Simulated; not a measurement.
# BeLi (doublet): PBE, BLYP, r2SCAN, B97M-V, PBE0, B3LYP, wB97M-V, B2PLYP over vertical spin and charge gaps, def2-QZVPP, part 2 of 3

Gaussian basis; def2-QZVPP, all electrons in the functionals, frozen cores in the correlation of double hybrids and RPA. Earlier steps stand in the parts before.

## (14) B97M-V, charge 0, doublet

in.yaml

```yaml
crystal:
  periodic: [false, false, false]
  atoms:
    - {symbol: Li, position_ang: [0.000000, 0.000000, 0.000000]}
    - {symbol: Be, position_ang: [0.000000, 0.000000, 2.584800]}
basis:
  gaussian: {orbitals: "def2-QZVPP.json"}
magnetization: {spin_polarized: true, initial_magnetization: 1}
hamiltonian: {xc: {name: B97M-V}}
```

Launch:

```bash
$ dft run in.yaml --threads 1 --pin off --events-out ev --progress --plain --max-ram 2393MiB
```

Standard output, shortened:

```text
Functional definition: B97M-V
  name "B97M-V"
  cite "Mardirossian & Head-Gordon, J. Chem. Phys. 142, 074111 (2015) doi:10.1063/1.4907719"
  cite "Becke, J. Chem. Phys. 107, 8554 (1997) doi:10.1063/1.475007"
  cite "Vydrov & Van Voorhis, J. Chem. Phys. 133, 244103 (2010) doi:10.1063/1.3521275"
  # Of w^i u^j: cxij and so on, Table III.
[...]
  gx(w, u) = cx00 + cx01*u + cx02*u^2 + (cx10 + cx11*u)*w
[...]
  gos(w, u) = cos00 + cos01*u + cos03*u^3 + cos10*w + cos32*w^3*u^2
[...]
      + integral(e_c_pw_mod_opposite_spin*gos(b97_w_opposite, b97_u_opposite)) + vv10(b, c)
331 factors; their error is unknown
[...]
mean field -604.41576790 eV, -22.2118697825 hartree, gradient 3.5e-5 eV, S^2 0.754395; 6 other end points of the search recorded, 0 dependent functions left out
reference -604.41582945 eV, -22.2118720446 hartree; 4, 3 occupied and 67, 68 virtual orbitals, 331 factors
Total energy: -604.41582945 eV, -22.2118720446 hartree
```

It took 9.5 s on 1 thread of Arm Neoverse V2, shared host.

From the report: ⟨S²⟩ of the determinant 0.754 (pure doublet: 0.75).

## (15) B97M-V, charge 0, quartet

in.yaml, as its differences from that of step 14:

```diff
@@ -7,3 +7,3 @@
   gaussian: {orbitals: "def2-QZVPP.json"}
-magnetization: {spin_polarized: true, initial_magnetization: 1}
+magnetization: {spin_polarized: true, initial_magnetization: 3}
 hamiltonian: {xc: {name: B97M-V}}
```

The command is unchanged.

Standard output, shortened:

```text
Functional definition: B97M-V
  name "B97M-V"
  cite "Mardirossian & Head-Gordon, J. Chem. Phys. 142, 074111 (2015) doi:10.1063/1.4907719"
  cite "Becke, J. Chem. Phys. 107, 8554 (1997) doi:10.1063/1.475007"
  cite "Vydrov & Van Voorhis, J. Chem. Phys. 133, 244103 (2010) doi:10.1063/1.3521275"
  # Of w^i u^j: cxij and so on, Table III.
[...]
  gx(w, u) = cx00 + cx01*u + cx02*u^2 + (cx10 + cx11*u)*w
[...]
  gos(w, u) = cos00 + cos01*u + cos03*u^3 + cos10*w + cos32*w^3*u^2
[...]
      + integral(e_c_pw_mod_opposite_spin*gos(b97_w_opposite, b97_u_opposite)) + vv10(b, c)
331 factors; their error is unknown
[...]
mean field -602.09106828 eV, -22.1264386471 hartree, gradient 6.9e-6 eV, S^2 3.750100; 12 other end points of the search recorded, 0 dependent functions left out
reference -602.09113340 eV, -22.1264410406 hartree; 5, 2 occupied and 66, 69 virtual orbitals, 331 factors
Total energy: -602.09113340 eV, -22.1264410406 hartree
```

Run time: 20 s. Hardware: 1 thread of Arm Neoverse V2, shared host.

From the report: ⟨S²⟩ of the determinant 3.750 (pure quartet: 3.75).

From charge 0, doublet: +53.6 kcal/mol.

## (16) B97M-V, charge 1, singlet

in.yaml, as its differences from that of step 15:

```diff
@@ -7,3 +7,4 @@
   gaussian: {orbitals: "def2-QZVPP.json"}
-magnetization: {spin_polarized: true, initial_magnetization: 3}
+total_charge: 1
+magnetization: {spin_polarized: true, initial_magnetization: 0}
 hamiltonian: {xc: {name: B97M-V}}
```

The command is unchanged.

Standard output, shortened:

```text
Functional definition: B97M-V
  name "B97M-V"
  cite "Mardirossian & Head-Gordon, J. Chem. Phys. 142, 074111 (2015) doi:10.1063/1.4907719"
  cite "Becke, J. Chem. Phys. 107, 8554 (1997) doi:10.1063/1.475007"
  cite "Vydrov & Van Voorhis, J. Chem. Phys. 133, 244103 (2010) doi:10.1063/1.3521275"
  # Of w^i u^j: cxij and so on, Table III.
[...]
  gx(w, u) = cx00 + cx01*u + cx02*u^2 + (cx10 + cx11*u)*w
[...]
  gos(w, u) = cos00 + cos01*u + cos03*u^3 + cos10*w + cos32*w^3*u^2
[...]
      + integral(e_c_pw_mod_opposite_spin*gos(b97_w_opposite, b97_u_opposite)) + vv10(b, c)
331 factors; their error is unknown
[...]
mean field -599.21131741 eV, -22.0206097548 hartree, gradient 9.6e-6 eV, S^2 0.000000; 0 other end points of the search recorded, 0 dependent functions left out
reference -599.21137127 eV, -22.0206117341 hartree; 3, 3 occupied and 68, 68 virtual orbitals, 331 factors
Total energy: -599.21137127 eV, -22.0206117341 hartree
```

Wall time 2.8 s (1 thread of Arm Neoverse V2, shared host).

From the report: ⟨S²⟩ of the determinant 0.000 (pure singlet: 0.00).

From charge 0, doublet: +120.0 kcal/mol.

## (17) B97M-V, charge 1, triplet

in.yaml, as its differences from that of step 16:

```diff
@@ -8,3 +8,3 @@
 total_charge: 1
-magnetization: {spin_polarized: true, initial_magnetization: 0}
+magnetization: {spin_polarized: true, initial_magnetization: 2}
 hamiltonian: {xc: {name: B97M-V}}
```

The command is unchanged.

Standard output, shortened:

```text
Functional definition: B97M-V
  name "B97M-V"
  cite "Mardirossian & Head-Gordon, J. Chem. Phys. 142, 074111 (2015) doi:10.1063/1.4907719"
  cite "Becke, J. Chem. Phys. 107, 8554 (1997) doi:10.1063/1.475007"
  cite "Vydrov & Van Voorhis, J. Chem. Phys. 133, 244103 (2010) doi:10.1063/1.3521275"
  # Of w^i u^j: cxij and so on, Table III.
[...]
  gx(w, u) = cx00 + cx01*u + cx02*u^2 + (cx10 + cx11*u)*w
[...]
  gos(w, u) = cos00 + cos01*u + cos03*u^3 + cos10*w + cos32*w^3*u^2
[...]
      + integral(e_c_pw_mod_opposite_spin*gos(b97_w_opposite, b97_u_opposite)) + vv10(b, c)
331 factors; their error is unknown
[...]
mean field -596.63710173 eV, -21.9260090734 hartree, gradient 6.2e-6 eV, S^2 2.000103; 4 other end points of the search recorded, 0 dependent functions left out
reference -596.63717844 eV, -21.9260118926 hartree; 4, 2 occupied and 67, 69 virtual orbitals, 331 factors
Total energy: -596.63717844 eV, -21.9260118926 hartree
```

Wall time 7.5 s (1 thread of Arm Neoverse V2, shared host).

From the report: ⟨S²⟩ of the determinant 2.000 (pure triplet: 2.00).

From charge 0, doublet: +179.4 kcal/mol.

## (18) PBE0, charge 0, doublet

in.yaml

```yaml
crystal:
  periodic: [false, false, false]
  atoms:
    - {symbol: Li, position_ang: [0.000000, 0.000000, 0.000000]}
    - {symbol: Be, position_ang: [0.000000, 0.000000, 2.584800]}
basis:
  gaussian: {orbitals: "def2-QZVPP.json"}
magnetization: {spin_polarized: true, initial_magnetization: 1}
hamiltonian: {xc: {name: PBE0}}
output: {orbitals: {seedname: orbitals}}
```

The command is unchanged.

Standard output, shortened:

```text
Functional definition: PBE0
  name "PBE0"
  cite "Adamo & Barone, J. Chem. Phys. 110, 6158 (1999) doi:10.1063/1.478522"
  cite "Perdew, Burke & Ernzerhof, Phys. Rev. Lett. 77, 3865 (1996) doi:10.1103/PhysRevLett.77.3865"
  parent pbe
[...]
331 factors; their error is unknown
[...]
mean field -601.98416853 eV, -22.1225101539 hartree, gradient 3.1e-5 eV, S^2 0.773866; 2 other end points of the search recorded, 0 dependent functions left out
reference -601.98420193 eV, -22.1225113815 hartree; 4, 3 occupied and 67, 68 virtual orbitals, 331 factors
Total energy: -601.98420193 eV, -22.1225113815 hartree
```

Wall time 1.2 s (1 thread of Arm Neoverse V2, shared host).

From the report: ⟨S²⟩ of the determinant 0.774 (pure doublet: 0.75).

## (19) PBE0, charge 0, quartet

in.yaml, as its differences from that of step 18:

```diff
@@ -7,3 +7,3 @@
   gaussian: {orbitals: "def2-QZVPP.json"}
-magnetization: {spin_polarized: true, initial_magnetization: 1}
+magnetization: {spin_polarized: true, initial_magnetization: 3}
 hamiltonian: {xc: {name: PBE0}}
```

The command is unchanged.

Standard output, shortened:

```text
Functional definition: PBE0
  name "PBE0"
  cite "Adamo & Barone, J. Chem. Phys. 110, 6158 (1999) doi:10.1063/1.478522"
  cite "Perdew, Burke & Ernzerhof, Phys. Rev. Lett. 77, 3865 (1996) doi:10.1103/PhysRevLett.77.3865"
  parent pbe
[...]
331 factors; their error is unknown
[...]
mean field -599.77532443 eV, -22.0413366304 hartree, gradient 1.8e-5 eV, S^2 3.750002; 10 other end points of the search recorded, 0 dependent functions left out
reference -599.77536136 eV, -22.0413379878 hartree; 5, 2 occupied and 66, 69 virtual orbitals, 331 factors
Total energy: -599.77536136 eV, -22.0413379878 hartree
```

It took 4.4 s on 1 thread of Arm Neoverse V2, shared host.

From the report: ⟨S²⟩ of the determinant 3.750 (pure quartet: 3.75).

From charge 0, doublet: +50.9 kcal/mol.

## (20) PBE0, charge 1, singlet

in.yaml, as its differences from that of step 19:

```diff
@@ -7,3 +7,4 @@
   gaussian: {orbitals: "def2-QZVPP.json"}
-magnetization: {spin_polarized: true, initial_magnetization: 3}
+total_charge: 1
+magnetization: {spin_polarized: true, initial_magnetization: 0}
 hamiltonian: {xc: {name: PBE0}}
```

The command is unchanged.

Standard output, shortened:

```text
Functional definition: PBE0
  name "PBE0"
  cite "Adamo & Barone, J. Chem. Phys. 110, 6158 (1999) doi:10.1063/1.478522"
  cite "Perdew, Burke & Ernzerhof, Phys. Rev. Lett. 77, 3865 (1996) doi:10.1103/PhysRevLett.77.3865"
  parent pbe
[...]
331 factors; their error is unknown
[...]
mean field -596.61090330 eV, -21.9250462989 hartree, gradient 9.2e-6 eV, S^2 0.000000; 2 other end points of the search recorded, 0 dependent functions left out
reference -596.61093232 eV, -21.9250473652 hartree; 3, 3 occupied and 68, 68 virtual orbitals, 331 factors
Total energy: -596.61093232 eV, -21.9250473652 hartree
```

It took 1.5 s on 1 thread of Arm Neoverse V2, shared host.

From the report: ⟨S²⟩ of the determinant 0.000 (pure singlet: 0.00).

From charge 0, doublet: +123.9 kcal/mol.

## (21) PBE0, charge 1, triplet

in.yaml, as its differences from that of step 20:

```diff
@@ -8,3 +8,3 @@
 total_charge: 1
-magnetization: {spin_polarized: true, initial_magnetization: 0}
+magnetization: {spin_polarized: true, initial_magnetization: 2}
 hamiltonian: {xc: {name: PBE0}}
```

Same command.

Standard output, shortened:

```text
Functional definition: PBE0
  name "PBE0"
  cite "Adamo & Barone, J. Chem. Phys. 110, 6158 (1999) doi:10.1063/1.478522"
  cite "Perdew, Burke & Ernzerhof, Phys. Rev. Lett. 77, 3865 (1996) doi:10.1103/PhysRevLett.77.3865"
  parent pbe
[...]
331 factors; their error is unknown
[...]
mean field -594.49353888 eV, -21.8472345917 hartree, gradient 6.7e-6 eV, S^2 2.000003; 1 other end points of the search recorded, 0 dependent functions left out
reference -594.49358290 eV, -21.8472362092 hartree; 4, 2 occupied and 67, 69 virtual orbitals, 331 factors
Total energy: -594.49358290 eV, -21.8472362092 hartree
```

It took 1.1 s on 1 thread of Arm Neoverse V2, shared host.

From the report: ⟨S²⟩ of the determinant 2.000 (pure triplet: 2.00).

From charge 0, doublet: +172.7 kcal/mol.

## (22) B3LYP, charge 0, doublet

in.yaml

```yaml
crystal:
  periodic: [false, false, false]
  atoms:
    - {symbol: Li, position_ang: [0.000000, 0.000000, 0.000000]}
    - {symbol: Be, position_ang: [0.000000, 0.000000, 2.584800]}
basis:
  gaussian: {orbitals: "def2-QZVPP.json"}
magnetization: {spin_polarized: true, initial_magnetization: 1}
hamiltonian: {xc: {name: B3LYP}}
```

The command is unchanged.

Standard output, shortened:

```text
Functional definition: B3LYP
  name "B3LYP"
  cite "Stephens, Devlin, Chabalowski & Frisch, J. Phys. Chem. 98, 11623 (1994) doi:10.1021/j100096a001"
  cite "Becke, Phys. Rev. A 38, 3098 (1988) doi:10.1103/PhysRevA.38.3098"
  cite "Lee, Yang & Parr, Phys. Rev. B 37, 785 (1988) doi:10.1103/PhysRevB.37.785"
  cite "Vosko, Wilk & Nusair, Can. J. Phys. 58, 1200 (1980) doi:10.1139/p80-159"
[...]
331 factors; their error is unknown
[...]
mean field -603.63579726 eV, -22.1832063903 hartree, gradient 3.6e-6 eV, S^2 0.765868; 1 other end points of the search recorded, 0 dependent functions left out
reference -603.63598766 eV, -22.1832133872 hartree; 4, 3 occupied and 67, 68 virtual orbitals, 331 factors
Total energy: -603.63598766 eV, -22.1832133872 hartree
```

Wall time 1.3 s (1 thread of Arm Neoverse V2, shared host).

From the report: ⟨S²⟩ of the determinant 0.766 (pure doublet: 0.75).

## (23) B3LYP, charge 0, quartet

in.yaml, as its differences from that of step 22:

```diff
@@ -7,3 +7,3 @@
   gaussian: {orbitals: "def2-QZVPP.json"}
-magnetization: {spin_polarized: true, initial_magnetization: 1}
+magnetization: {spin_polarized: true, initial_magnetization: 3}
 hamiltonian: {xc: {name: B3LYP}}
```

Launched as before.

Standard output, shortened:

```text
Functional definition: B3LYP
  name "B3LYP"
  cite "Stephens, Devlin, Chabalowski & Frisch, J. Phys. Chem. 98, 11623 (1994) doi:10.1021/j100096a001"
  cite "Becke, Phys. Rev. A 38, 3098 (1988) doi:10.1103/PhysRevA.38.3098"
  cite "Lee, Yang & Parr, Phys. Rev. B 37, 785 (1988) doi:10.1103/PhysRevB.37.785"
  cite "Vosko, Wilk & Nusair, Can. J. Phys. 58, 1200 (1980) doi:10.1139/p80-159"
[...]
331 factors; their error is unknown
[...]
mean field -601.18923462 eV, -22.0932968717 hartree, gradient 1.0e-5 eV, S^2 3.750011; 10 other end points of the search recorded, 0 dependent functions left out
reference -601.18947039 eV, -22.0933055361 hartree; 5, 2 occupied and 66, 69 virtual orbitals, 331 factors
Total energy: -601.18947039 eV, -22.0933055361 hartree
```

It took 4.6 s on 1 thread of Arm Neoverse V2, shared host.

From the report: ⟨S²⟩ of the determinant 3.750 (pure quartet: 3.75).

From charge 0, doublet: +56.4 kcal/mol.

## (24) B3LYP, charge 1, singlet

in.yaml, as its differences from that of step 23:

```diff
@@ -7,3 +7,4 @@
   gaussian: {orbitals: "def2-QZVPP.json"}
-magnetization: {spin_polarized: true, initial_magnetization: 3}
+total_charge: 1
+magnetization: {spin_polarized: true, initial_magnetization: 0}
 hamiltonian: {xc: {name: B3LYP}}
```

Same command.

Standard output, shortened:

```text
Functional definition: B3LYP
  name "B3LYP"
  cite "Stephens, Devlin, Chabalowski & Frisch, J. Phys. Chem. 98, 11623 (1994) doi:10.1021/j100096a001"
  cite "Becke, Phys. Rev. A 38, 3098 (1988) doi:10.1103/PhysRevA.38.3098"
  cite "Lee, Yang & Parr, Phys. Rev. B 37, 785 (1988) doi:10.1103/PhysRevB.37.785"
  cite "Vosko, Wilk & Nusair, Can. J. Phys. 58, 1200 (1980) doi:10.1139/p80-159"
[...]
331 factors; their error is unknown
[...]
mean field -598.25579641 eV, -21.9854950058 hartree, gradient 5.5e-5 eV, S^2 0.000000; 1 other end points of the search recorded, 0 dependent functions left out
reference -598.25599209 eV, -21.9855021967 hartree; 3, 3 occupied and 68, 68 virtual orbitals, 331 factors
Total energy: -598.25599209 eV, -21.9855021967 hartree
```

Run time: 1.8 s. Hardware: 1 thread of Arm Neoverse V2, shared host.

From the report: ⟨S²⟩ of the determinant 0.000 (pure singlet: 0.00).

From charge 0, doublet: +124.1 kcal/mol.

## (25) B3LYP, charge 1, triplet

in.yaml, as its differences from that of step 24:

```diff
@@ -8,3 +8,3 @@
 total_charge: 1
-magnetization: {spin_polarized: true, initial_magnetization: 0}
+magnetization: {spin_polarized: true, initial_magnetization: 2}
 hamiltonian: {xc: {name: B3LYP}}
```

Launched as before.

Standard output, shortened:

```text
Functional definition: B3LYP
  name "B3LYP"
  cite "Stephens, Devlin, Chabalowski & Frisch, J. Phys. Chem. 98, 11623 (1994) doi:10.1021/j100096a001"
  cite "Becke, Phys. Rev. A 38, 3098 (1988) doi:10.1103/PhysRevA.38.3098"
  cite "Lee, Yang & Parr, Phys. Rev. B 37, 785 (1988) doi:10.1103/PhysRevB.37.785"
  cite "Vosko, Wilk & Nusair, Can. J. Phys. 58, 1200 (1980) doi:10.1139/p80-159"
[...]
331 factors; their error is unknown
[...]
mean field -595.98365244 eV, -21.9019952549 hartree, gradient 7.5e-6 eV, S^2 2.000011; 1 other end points of the search recorded, 0 dependent functions left out
reference -595.98390677 eV, -21.9020046015 hartree; 4, 2 occupied and 67, 69 virtual orbitals, 331 factors
Total energy: -595.98390677 eV, -21.9020046015 hartree
```

Run time: 1.1 s. Hardware: 1 thread of Arm Neoverse V2, shared host.

From the report: ⟨S²⟩ of the determinant 2.000 (pure triplet: 2.00).

From charge 0, doublet: +176.5 kcal/mol.

(Continued in part 3 of 3.)
